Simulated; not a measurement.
Task: YN (rock salt, Fm-3m) is relaxed with the unnamed program at the r²SCAN level (PAW). What lattice parameters of the conventional cell result?

Result: a = 4.896 Å.

Task: Is it a metal or does it have a gap at this level?

Result: A gap of 0.58 eV, indirect.

Measured, for comparison: a (Å) 4.877 [temperature not stated; as given in G. Soto, M.G. Moreno-Armenta, A. Reyes-Serrato, Computational Materials Science (2007), arXiv:cond-mat/0703568] against 4.896. The calculation is for a static lattice.

The cell was relaxed with r²SCAN under the symmetry of its start. No spin polarisation was allowed. Scalar-relativistic: spin–orbit coupling is off unless named, which matters more the heavier the elements.

Potentials: the earlier of the program's two PAW sets. The files were generated under PBE; for other functionals the program regenerates the frozen cores, and for LDA and PBEsol the local potential too.
